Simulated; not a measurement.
# Al₂H (quartet): wB97M-V, B2PLYP, RPA-PBE over vertical spin and charge gaps and displaced geometries, cc-pVTZ

How well do these functionals follow the top wave-function level for Al₂H (quartet) over vertical spin and charge gaps and displaced geometries?

Method: cc-pVTZ, all electrons in the functionals, frozen cores in the correlation of double hybrids and RPA; program: unnamed code, Gaussian basis.

The runs, in order: wB97M-V, B2PLYP, RPA-PBE, at charge 0, quartet; charge 0, doublet; charge 0, sextet; charge 1, triplet; charge 1, quintet; displaced geometry v1; displaced geometry v2.

27 further runs of the same task are left out: 6 for a known fault of the program, 7 that didn't finish, 14 set aside as unsound or not needed.

## 1. What is computed

The geometry is a PBE0/def2-TZVP stationary point (not a proven minimum).

3 atoms, charge 0, spin multiplicity 4.

Atoms are counted from 1 here; the program's logs count them from 0.

Bond lengths: Al1–Al2 2.360 Å, Al1–H3 1.583 Å. Angles: Al2–Al1–H3 180.0°.

Geometry (Å):

```xyz
3
Al2H
Al    0.0000    0.0000    0.2591
Al    0.0000    0.0000   -2.1014
H     0.0000    0.0000    1.8423
```

No dispersion term is added; wB97M-V holds VV10 nonlocal correlation.

The geometry shown and the zero of energy belong to the point charge 0, quartet. The yardstick, UCCSDT(Q), and other wave-function levels (R restricted, U unrestricted, valence and pair active spaces) come from earlier runs.

## 2. wB97M-V, charge 0, quartet

Contents of in.yaml:

```yaml
crystal:
  periodic: [false, false, false]
  atoms:
    - {symbol: Al, position_ang: [0.000000, 0.000000, 0.259056]}
    - {symbol: Al, position_ang: [0.000000, 0.000000, -2.101360]}
    - {symbol: H, position_ang: [0.000000, 0.000000, 1.842303]}
basis:
  gaussian: {orbitals: cc-pVTZ}
magnetization: {spin_polarized: true, initial_magnetization: 3}
hamiltonian: {xc: {name: wB97M-V}}
output: {forces: true, orbitals: {seedname: orbitals}}
```

Command:

```console
> dft run in.yaml --threads 1 --pin off --events-out ev --progress --plain --max-ram 2393MiB
```

Standard output, cut to the lines that bear on the results:

```text
Functional definition: wB97M-V
  name "wB97M-V"
  cite "Mardirossian & Head-Gordon, J. Chem. Phys. 144, 214110 (2016) doi:10.1063/1.4952647"
  cite "Becke, J. Chem. Phys. 107, 8554 (1997) doi:10.1063/1.475007"
  cite "Vydrov & Van Voorhis, J. Chem. Phys. 133, 244103 (2010) doi:10.1063/1.3521275"
  # Of w^i u^j: cxij and so on, Table III.
[...]
  gx(w, u) = 1 - cx + cx01*u + cx10*w
  gss(w, u) = css00 + css04*u^4 + css10*w + css20*w^2 + css43*w^4*u^3
  gos(w, u) = cos00 + cos10*w + (cos20 + cos21*u)*w^2 + (cos60 + cos61*u)*w^6
[...]
      + integral(e_c_pw_mod_opposite_spin*gos(b97_w_opposite, b97_u_opposite)) + vv10(b, c)
606 factors; their error is unknown
147 factors; integrals over basis functions are off by at most 6.8e-5 eV
[...]
mean field -13206.22162273 eV, -485.3196931369 hartree, gradient 5.9e-5 eV, S^2 3.754109; 0 other end points of the search recorded, 0 dependent functions left out
[...]
reference -13206.22165831 eV, -485.3196944445 hartree; 15, 12 occupied and 67, 70 virtual orbitals, 606 factors
Total energy: -13206.22165831 eV, -485.3196944445 hartree
Atom 0 at     0.000000     0.000000     0.259056 Å, force     0.000000     0.000000     0.042496 eV/Å
Atom 1 at     0.000000     0.000000    -2.101360 Å, force    -0.000000    -0.000000     0.066338 eV/Å
Atom 2 at     0.000000     0.000000     1.842303 Å, force     0.000000     0.000000    -0.108834 eV/Å
Dipole moment:    -0.000000    -0.000000    -0.121903 e Å
```

Wall time 11 s (1 thread of Arm Neoverse V1, shared host).

From the report: ⟨S²⟩ of the determinant 3.754 (pure quartet: 3.75).

## 3. wB97M-V, charge 0, doublet

Edit in.yaml of step 2 so:

```diff
@@ -8,4 +8,4 @@
   gaussian: {orbitals: cc-pVTZ}
-magnetization: {spin_polarized: true, initial_magnetization: 3}
+magnetization: {spin_polarized: true, initial_magnetization: 1}
 hamiltonian: {xc: {name: wB97M-V}}
-output: {forces: true, orbitals: {seedname: orbitals}}
+output: {orbitals: {seedname: orbitals}}
```

Same command.

Standard output, cut to the lines that bear on the results:

```text
Functional definition: wB97M-V
  name "wB97M-V"
  cite "Mardirossian & Head-Gordon, J. Chem. Phys. 144, 214110 (2016) doi:10.1063/1.4952647"
  cite "Becke, J. Chem. Phys. 107, 8554 (1997) doi:10.1063/1.475007"
  cite "Vydrov & Van Voorhis, J. Chem. Phys. 133, 244103 (2010) doi:10.1063/1.3521275"
  # Of w^i u^j: cxij and so on, Table III.
[...]
  gx(w, u) = 1 - cx + cx01*u + cx10*w
  gss(w, u) = css00 + css04*u^4 + css10*w + css20*w^2 + css43*w^4*u^3
  gos(w, u) = cos00 + cos10*w + (cos20 + cos21*u)*w^2 + (cos60 + cos61*u)*w^6
[...]
      + integral(e_c_pw_mod_opposite_spin*gos(b97_w_opposite, b97_u_opposite)) + vv10(b, c)
606 factors; their error is unknown
147 factors; integrals over basis functions are off by at most 6.8e-5 eV
[...]
mean field -13206.71746942 eV, -485.3379151666 hartree, gradient 2.4e-5 eV, S^2 0.751360; 3 other end points of the search recorded, 0 dependent functions left out
reference -13206.71750712 eV, -485.3379165520 hartree; 14, 13 occupied and 68, 69 virtual orbitals, 606 factors
Total energy: -13206.71750712 eV, -485.3379165520 hartree
```

Wall time 28 s (1 thread of Arm Neoverse V1, shared host); peak memory 0.29 GiB.

From the report: ⟨S²⟩ of the determinant 0.751 (pure doublet: 0.75).

From charge 0, quartet: -47.8 kJ/mol.

## 4. wB97M-V, charge 0, sextet

Edit in.yaml of step 3 so:

```diff
@@ -8,4 +8,4 @@
   gaussian: {orbitals: cc-pVTZ}
-magnetization: {spin_polarized: true, initial_magnetization: 1}
+magnetization: {spin_polarized: true, initial_magnetization: 5}
 hamiltonian: {xc: {name: wB97M-V}}
-output: {orbitals: {seedname: orbitals}}
+output: {forces: true, orbitals: {seedname: orbitals}}
```

The command is unchanged.

Standard output, cut to the lines that bear on the results:

```text
Functional definition: wB97M-V
  name "wB97M-V"
  cite "Mardirossian & Head-Gordon, J. Chem. Phys. 144, 214110 (2016) doi:10.1063/1.4952647"
  cite "Becke, J. Chem. Phys. 107, 8554 (1997) doi:10.1063/1.475007"
  cite "Vydrov & Van Voorhis, J. Chem. Phys. 133, 244103 (2010) doi:10.1063/1.3521275"
  # Of w^i u^j: cxij and so on, Table III.
[...]
  gx(w, u) = 1 - cx + cx01*u + cx10*w
  gss(w, u) = css00 + css04*u^4 + css10*w + css20*w^2 + css43*w^4*u^3
  gos(w, u) = cos00 + cos10*w + (cos20 + cos21*u)*w^2 + (cos60 + cos61*u)*w^6
[...]
      + integral(e_c_pw_mod_opposite_spin*gos(b97_w_opposite, b97_u_opposite)) + vv10(b, c)
606 factors; their error is unknown
147 factors; integrals over basis functions are off by at most 6.8e-5 eV
[...]
mean field -13200.04419385 eV, -485.0926768125 hartree, gradient 5.9e-6 eV, S^2 8.753279; 3 other end points of the search recorded, 0 dependent functions left out
[...]
reference -13200.04422844 eV, -485.0926780837 hartree; 16, 11 occupied and 66, 71 virtual orbitals, 606 factors
Total energy: -13200.04422844 eV, -485.0926780837 hartree
Atom 0 at     0.000000     0.000000     0.259056 Å, force     0.000000     0.000000     1.788426 eV/Å
Atom 1 at     0.000000     0.000000    -2.101360 Å, force    -0.000000    -0.000000    -2.129272 eV/Å
Atom 2 at     0.000000     0.000000     1.842303 Å, force     0.000000     0.000000     0.340846 eV/Å
Dipole moment:    -0.000000    -0.000000     0.018970 e Å
```

It took 34 s on 1 thread of Arm Neoverse V1, shared host; peak memory 0.28 GiB.

From the report: ⟨S²⟩ of the determinant 8.753 (pure sextet: 8.75).

From charge 0, quartet: +596.0 kJ/mol.

## 5. wB97M-V, charge 1, triplet

Edit in.yaml of step 4 so:

```diff
@@ -8,3 +8,4 @@
   gaussian: {orbitals: cc-pVTZ}
-magnetization: {spin_polarized: true, initial_magnetization: 5}
+total_charge: 1
+magnetization: {spin_polarized: true, initial_magnetization: 2}
 hamiltonian: {xc: {name: wB97M-V}}
```

Launched as before.

Standard output, cut to the lines that bear on the results:

```text
Functional definition: wB97M-V
  name "wB97M-V"
  cite "Mardirossian & Head-Gordon, J. Chem. Phys. 144, 214110 (2016) doi:10.1063/1.4952647"
  cite "Becke, J. Chem. Phys. 107, 8554 (1997) doi:10.1063/1.475007"
  cite "Vydrov & Van Voorhis, J. Chem. Phys. 133, 244103 (2010) doi:10.1063/1.3521275"
  # Of w^i u^j: cxij and so on, Table III.
[...]
  gx(w, u) = 1 - cx + cx01*u + cx10*w
  gss(w, u) = css00 + css04*u^4 + css10*w + css20*w^2 + css43*w^4*u^3
  gos(w, u) = cos00 + cos10*w + (cos20 + cos21*u)*w^2 + (cos60 + cos61*u)*w^6
[...]
      + integral(e_c_pw_mod_opposite_spin*gos(b97_w_opposite, b97_u_opposite)) + vv10(b, c)
606 factors; their error is unknown
147 factors; integrals over basis functions are off by at most 6.8e-5 eV
[...]
mean field -13199.52316727 eV, -485.0735294391 hartree, gradient 2.0e-5 eV, S^2 2.004997; 0 other end points of the search recorded, 0 dependent functions left out
[...]
reference -13199.52320801 eV, -485.0735309361 hartree; 14, 12 occupied and 68, 70 virtual orbitals, 606 factors
Total energy: -13199.52320801 eV, -485.0735309361 hartree
Atom 0 at     0.000000     0.000000     0.259056 Å, force     0.000000     0.000000     1.742776 eV/Å
Atom 1 at     0.000000     0.000000    -2.101360 Å, force    -0.000000    -0.000000    -1.417561 eV/Å
Atom 2 at     0.000000     0.000000     1.842303 Å, force     0.000000     0.000000    -0.325216 eV/Å
Dipole moment:    -0.000000     0.000000    -0.205718 e Å
```

It took 13 s on 1 thread of Arm Neoverse V1, shared host.

From the report: ⟨S²⟩ of the determinant 2.005 (pure triplet: 2.00).

From charge 0, quartet: +646.3 kJ/mol.

## 6. wB97M-V, charge 1, quintet

Edit in.yaml of step 5 so:

```diff
@@ -9,3 +9,3 @@
 total_charge: 1
-magnetization: {spin_polarized: true, initial_magnetization: 2}
+magnetization: {spin_polarized: true, initial_magnetization: 4}
 hamiltonian: {xc: {name: wB97M-V}}
```

The command is unchanged.

Standard output, cut to the lines that bear on the results:

```text
Functional definition: wB97M-V
  name "wB97M-V"
  cite "Mardirossian & Head-Gordon, J. Chem. Phys. 144, 214110 (2016) doi:10.1063/1.4952647"
  cite "Becke, J. Chem. Phys. 107, 8554 (1997) doi:10.1063/1.475007"
  cite "Vydrov & Van Voorhis, J. Chem. Phys. 133, 244103 (2010) doi:10.1063/1.3521275"
  # Of w^i u^j: cxij and so on, Table III.
[...]
  gx(w, u) = 1 - cx + cx01*u + cx10*w
  gss(w, u) = css00 + css04*u^4 + css10*w + css20*w^2 + css43*w^4*u^3
  gos(w, u) = cos00 + cos10*w + (cos20 + cos21*u)*w^2 + (cos60 + cos61*u)*w^6
[...]
      + integral(e_c_pw_mod_opposite_spin*gos(b97_w_opposite, b97_u_opposite)) + vv10(b, c)
606 factors; their error is unknown
147 factors; integrals over basis functions are off by at most 6.8e-5 eV
[...]
mean field -13195.31938795 eV, -484.9190433983 hartree, gradient 3.2e-5 eV, S^2 6.005911; 0 other end points of the search recorded, 0 dependent functions left out
[...]
reference -13195.31942701 eV, -484.9190448338 hartree; 15, 11 occupied and 67, 71 virtual orbitals, 606 factors
Total energy: -13195.31942701 eV, -484.9190448338 hartree
Atom 0 at     0.000000     0.000000     0.259056 Å, force     0.000000     0.000000     0.523433 eV/Å
Atom 1 at     0.000000     0.000000    -2.101360 Å, force     0.000000    -0.000000    -1.027227 eV/Å
Atom 2 at     0.000000     0.000000     1.842303 Å, force     0.000000     0.000000     0.503794 eV/Å
Dipole moment:    -0.000000     0.000000     0.067438 e Å
```

It took 12 s on 1 thread of Arm Neoverse V1, shared host.

From the report: ⟨S²⟩ of the determinant 6.006 (pure quintet: 6.00).

From charge 0, quartet: +1051.9 kJ/mol.

## 7. wB97M-V, displaced geometry v1

Contents of in.yaml:

```yaml
crystal:
  periodic: [false, false, false]
  atoms:
    - {symbol: Al, position_ang: [-0.015433, -0.009008, 0.280696]}
    - {symbol: Al, position_ang: [-0.016266, -0.025151, -2.090873]}
    - {symbol: H, position_ang: [0.031698, 0.034159, 1.810177]}
basis:
  gaussian: {orbitals: cc-pVTZ}
magnetization: {spin_polarized: true, initial_magnetization: 3}
hamiltonian: {xc: {name: wB97M-V}}
output: {forces: true, orbitals: {seedname: orbitals}}
```

Launched as before.

Standard output, cut to the lines that bear on the results:

```text
Functional definition: wB97M-V
  name "wB97M-V"
  cite "Mardirossian & Head-Gordon, J. Chem. Phys. 144, 214110 (2016) doi:10.1063/1.4952647"
  cite "Becke, J. Chem. Phys. 107, 8554 (1997) doi:10.1063/1.475007"
  cite "Vydrov & Van Voorhis, J. Chem. Phys. 133, 244103 (2010) doi:10.1063/1.3521275"
  # Of w^i u^j: cxij and so on, Table III.
[...]
  gx(w, u) = 1 - cx + cx01*u + cx10*w
  gss(w, u) = css00 + css04*u^4 + css10*w + css20*w^2 + css43*w^4*u^3
  gos(w, u) = cos00 + cos10*w + (cos20 + cos21*u)*w^2 + (cos60 + cos61*u)*w^6
[...]
      + integral(e_c_pw_mod_opposite_spin*gos(b97_w_opposite, b97_u_opposite)) + vv10(b, c)
606 factors; their error is unknown
147 factors; integrals over basis functions are off by at most 6.6e-5 eV
[...]
mean field -13206.20606373 eV, -485.3191213539 hartree, gradient 4.6e-5 eV, S^2 3.753977; 0 other end points of the search recorded, 0 dependent functions left out
[...]
reference -13206.20609920 eV, -485.3191226577 hartree; 15, 12 occupied and 67, 70 virtual orbitals, 606 factors
Total energy: -13206.20609920 eV, -485.3191226577 hartree
Atom 0 at    -0.015433    -0.009008     0.280696 Å, force     0.003955    -0.002671    -0.831022 eV/Å
Atom 1 at    -0.016266    -0.025151    -2.090873 Å, force    -0.009477    -0.005535     0.171902 eV/Å
Atom 2 at     0.031698     0.034159     1.810177 Å, force     0.005522     0.008206     0.659120 eV/Å
Dipole moment:    -0.001829    -0.001962    -0.103069 e Å
```

Wall time 12 s (1 thread of Arm Neoverse V1, shared host).

From the report: ⟨S²⟩ of the determinant 3.754 (pure quartet: 3.75).

From charge 0, quartet: +1.5 kJ/mol.

## 8. wB97M-V, displaced geometry v2

Contents of in.yaml:

```yaml
crystal:
  periodic: [false, false, false]
  atoms:
    - {symbol: Al, position_ang: [0.084376, 0.005225, 0.254054]}
    - {symbol: Al, position_ang: [-0.080498, 0.013599, -2.094768]}
    - {symbol: H, position_ang: [-0.003878, -0.018825, 1.840714]}
basis:
  gaussian: {orbitals: cc-pVTZ}
magnetization: {spin_polarized: true, initial_magnetization: 3}
hamiltonian: {xc: {name: wB97M-V}}
output: {forces: true, orbitals: {seedname: orbitals}}
```

Launched as before.

Standard output, cut to the lines that bear on the results:

```text
Functional definition: wB97M-V
  name "wB97M-V"
  cite "Mardirossian & Head-Gordon, J. Chem. Phys. 144, 214110 (2016) doi:10.1063/1.4952647"
  cite "Becke, J. Chem. Phys. 107, 8554 (1997) doi:10.1063/1.475007"
  cite "Vydrov & Van Voorhis, J. Chem. Phys. 133, 244103 (2010) doi:10.1063/1.3521275"
  # Of w^i u^j: cxij and so on, Table III.
[...]
  gx(w, u) = 1 - cx + cx01*u + cx10*w
  gss(w, u) = css00 + css04*u^4 + css10*w + css20*w^2 + css43*w^4*u^3
  gos(w, u) = cos00 + cos10*w + (cos20 + cos21*u)*w^2 + (cos60 + cos61*u)*w^6
[...]
      + integral(e_c_pw_mod_opposite_spin*gos(b97_w_opposite, b97_u_opposite)) + vv10(b, c)
606 factors; their error is unknown
147 factors; integrals over basis functions are off by at most 6.5e-5 eV
[...]
mean field -13206.21496598 eV, -485.3194485057 hartree, gradient 6.6e-5 eV, S^2 3.754117; 0 other end points of the search recorded, 0 dependent functions left out
[...]
reference -13206.21500143 eV, -485.3194498086 hartree; 15, 12 occupied and 67, 70 virtual orbitals, 606 factors
Total energy: -13206.21500143 eV, -485.3194498086 hartree
Atom 0 at     0.084376     0.005225     0.254054 Å, force    -0.109141    -0.011926     0.186389 eV/Å
Atom 1 at    -0.080498     0.013599    -2.094768 Å, force     0.039726     0.003710    -0.004957 eV/Å
Atom 2 at    -0.003878    -0.018825     1.840714 Å, force     0.069416     0.008216    -0.181431 eV/Å
Dipole moment:     0.000372     0.001284    -0.124615 e Å
```

It took 10 s on 1 thread of Arm Neoverse V1, shared host.

From the report: ⟨S²⟩ of the determinant 3.754 (pure quartet: 3.75).

From charge 0, quartet: +0.6 kJ/mol.

## 9. B2PLYP, charge 0, quartet

Contents of in.yaml:

```yaml
crystal:
  periodic: [false, false, false]
  atoms:
    - {symbol: Al, position_ang: [0.000000, 0.000000, 0.259056]}
    - {symbol: Al, position_ang: [0.000000, 0.000000, -2.101360]}
    - {symbol: H, position_ang: [0.000000, 0.000000, 1.842303]}
basis:
  gaussian: {orbitals: cc-pVTZ}
magnetization: {spin_polarized: true, initial_magnetization: 3}
hamiltonian: {xc: {name: B2PLYP}}
correlation: {electrons: outside_noble_gas}
```

The command is unchanged.

Standard output, cut to the lines that bear on the results:

```text
Functional definition: B2PLYP
  name "B2PLYP"
  cite "Grimme, J. Chem. Phys. 124, 034108 (2006) doi:10.1063/1.2148954"
  cite "Becke, Phys. Rev. A 38, 3098 (1988) doi:10.1103/PhysRevA.38.3098"
  cite "Lee, Yang & Parr, Phys. Rev. B 37, 785 (1988) doi:10.1103/PhysRevB.37.785"
[...]
515 factors; integrals over basis functions are off by at most 1.6e-3 eV
[...]
mean field -13199.92693114 eV, -485.0883674875 hartree, gradient 2.1e-6 eV, S^2 3.757653; 2 other end points of the search recorded, 0 dependent functions left out
10 core orbitals not correlated: weight in the atoms' cores, before any rotation towards them, 1.000 or more for the frozen orbitals, at most 0.000 for the correlated occupied ones
reference -13199.92705719 eV, -485.0883721198 hartree; 5, 2 occupied and 67, 70 virtual orbitals, 515 factors
second order -3.77908918 eV of doubles, -0.00000000 eV of singles
Total energy: -13200.94741127 eV, -485.1258694405 hartree
```

Wall time 4 s (1 thread of Arm Neoverse V1, shared host).

From the report: ⟨S²⟩ of the determinant 3.758 (pure quartet: 3.75).

## 10. B2PLYP, charge 0, doublet

Edit in.yaml of step 9 so:

```diff
@@ -8,3 +8,3 @@
   gaussian: {orbitals: cc-pVTZ}
-magnetization: {spin_polarized: true, initial_magnetization: 3}
+magnetization: {spin_polarized: true, initial_magnetization: 1}
 hamiltonian: {xc: {name: B2PLYP}}
```

Same command.

Standard output, cut to the lines that bear on the results:

```text
Functional definition: B2PLYP
  name "B2PLYP"
  cite "Grimme, J. Chem. Phys. 124, 034108 (2006) doi:10.1063/1.2148954"
  cite "Becke, Phys. Rev. A 38, 3098 (1988) doi:10.1103/PhysRevA.38.3098"
  cite "Lee, Yang & Parr, Phys. Rev. B 37, 785 (1988) doi:10.1103/PhysRevB.37.785"
[...]
515 factors; integrals over basis functions are off by at most 1.6e-3 eV
[...]
mean field -13200.21512229 eV, -485.0989583171 hartree, gradient 1.6e-6 eV, S^2 1.097980; 5 other end points of the search recorded, 0 dependent functions left out
10 core orbitals not correlated: weight in the atoms' cores, before any rotation towards them, 1.000 or more for the frozen orbitals, at most 0.000 for the correlated occupied ones
reference -13200.21524714 eV, -485.0989629053 hartree; 4, 3 occupied and 68, 69 virtual orbitals, 515 factors
second order -3.82975050 eV of doubles, -0.00000000 eV of singles
Total energy: -13201.24927978 eV, -485.1369629038 hartree
```

Run time: 12 s. Hardware: 1 thread of Arm Neoverse V1, shared host.

From the report: ⟨S²⟩ of the determinant 1.098 (pure doublet: 0.75).

From charge 0, quartet: -29.1 kJ/mol.

## 11. B2PLYP, charge 0, sextet

Edit in.yaml of step 10 so:

```diff
@@ -8,3 +8,3 @@
   gaussian: {orbitals: cc-pVTZ}
-magnetization: {spin_polarized: true, initial_magnetization: 1}
+magnetization: {spin_polarized: true, initial_magnetization: 5}
 hamiltonian: {xc: {name: B2PLYP}}
```

The command is unchanged.

Standard output, cut to the lines that bear on the results:

```text
Functional definition: B2PLYP
  name "B2PLYP"
  cite "Grimme, J. Chem. Phys. 124, 034108 (2006) doi:10.1063/1.2148954"
  cite "Becke, Phys. Rev. A 38, 3098 (1988) doi:10.1103/PhysRevA.38.3098"
  cite "Lee, Yang & Parr, Phys. Rev. B 37, 785 (1988) doi:10.1103/PhysRevB.37.785"
[...]
515 factors; integrals over basis functions are off by at most 1.6e-3 eV
[...]
mean field -13194.23949382 eV, -484.8793580212 hartree, gradient 1.1e-6 eV, S^2 8.755371; 5 other end points of the search recorded, 0 dependent functions left out
10 core orbitals not correlated: weight in the atoms' cores, before any rotation towards them, 1.000 or more for the frozen orbitals, at most 0.000 for the correlated occupied ones
reference -13194.23962048 eV, -484.8793626759 hartree; 6, 1 occupied and 66, 71 virtual orbitals, 515 factors
second order -2.71897510 eV of doubles, -0.00000000 eV of singles
Total energy: -13194.97374376 eV, -484.9063412088 hartree
```

It took 12 s on 1 thread of Arm Neoverse V1, shared host.

From the report: ⟨S²⟩ of the determinant 8.755 (pure sextet: 8.75).

From charge 0, quartet: +576.4 kJ/mol.

## 12. B2PLYP, charge 1, triplet

Edit in.yaml of step 11 so:

```diff
@@ -8,3 +8,4 @@
   gaussian: {orbitals: cc-pVTZ}
-magnetization: {spin_polarized: true, initial_magnetization: 5}
+total_charge: 1
+magnetization: {spin_polarized: true, initial_magnetization: 2}
 hamiltonian: {xc: {name: B2PLYP}}
```

The command is unchanged.

Standard output, cut to the lines that bear on the results:

```text
Functional definition: B2PLYP
  name "B2PLYP"
  cite "Grimme, J. Chem. Phys. 124, 034108 (2006) doi:10.1063/1.2148954"
  cite "Becke, Phys. Rev. A 38, 3098 (1988) doi:10.1103/PhysRevA.38.3098"
  cite "Lee, Yang & Parr, Phys. Rev. B 37, 785 (1988) doi:10.1103/PhysRevB.37.785"
[...]
515 factors; integrals over basis functions are off by at most 1.6e-3 eV
[...]
mean field -13193.38517513 eV, -484.8479623883 hartree, gradient 4.1e-6 eV, S^2 2.011294; 0 other end points of the search recorded, 0 dependent functions left out
10 core orbitals not correlated: weight in the atoms' cores, before any rotation towards them, 1.000 or more for the frozen orbitals, at most 0.000 for the correlated occupied ones
reference -13193.38530903 eV, -484.8479673090 hartree; 4, 2 occupied and 68, 70 virtual orbitals, 515 factors
second order -2.96554544 eV of doubles, -0.00000000 eV of singles
Total energy: -13194.18600630 eV, -484.8773923909 hartree
```

It took 3.8 s on 1 thread of Arm Neoverse V1, shared host.

From the report: ⟨S²⟩ of the determinant 2.011 (pure triplet: 2.00).

From charge 0, quartet: +652.4 kJ/mol.

(Part 1 of 2 ends here.)
